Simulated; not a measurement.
In r²SCAN in a plane-wave PAW code, RbBr in the rock salt structure (Fm-3m) relaxes to a = 6.926 Å. Rb has 6 nearest neighbours from 3.46 Å (octahedral); Br has 6 nearest neighbours from 3.46 Å (octahedral). Against the elements it lies at -1.99 eV/atom, with no fitted shifts.

The Kohn–Sham gap is 4.89 eV (direct). The valence maximum lies at Γ and the conduction minimum at Γ. The screened hybrid HSE06 puts the gap at 5.44 eV. Gap from r²SCAN with spin–orbit coupling: 4.73 eV. Electrons at the band edge weigh 0.38 mₑ (isotropic).

An equation-of-state fit gives a bulk modulus of 14.0 GPa. The relaxed-ion elastic constants in GPa are C11 = 34.4, C12 = 3.8, C44 = 4.0. The elastic constants imply a Debye temperature near 140 K. Perturbation theory gives ε∞ = 2.41. Letting the ions move raises it to ε0 = 4.80. Born charges are Rb +1.14, Br -1.14 e. The phonon dispersion is stable (no imaginary branch). Without the LO–TO term the highest mode at Γ lies at 88 cm^-1. Bader charges are Rb +0.85, Br -0.85 e.

Measured, for comparison: gap (eV) 7.20 [temperature not stated; as given in arXiv:cond-mat/9809176] against 4.89 (4.73 with spin–orbit coupling); HSE06 5.44; a (Å) 6.822 [0 K or low temperature; as given in Klaus Doll, Hermann Stoll, Physical review. B, Condensed matter (1998), arXiv:cond-mat/9801031] against 6.926; B₀ (GPa) 16.0 [0 K or low temperature; 4 K; as given in Klaus Doll, Hermann Stoll, Physical review. B, Condensed matter (1998), arXiv:cond-mat/9801031] against 14.0. The calculation is for a static lattice.

Symmetry was held in the r²SCAN relaxation. The references are the lowest solids computed at this level, not always the standard phases. Scalar-relativistic: spin–orbit coupling is off unless named, which matters more the heavier the elements.

Potentials: the later of the program's two PAW sets.
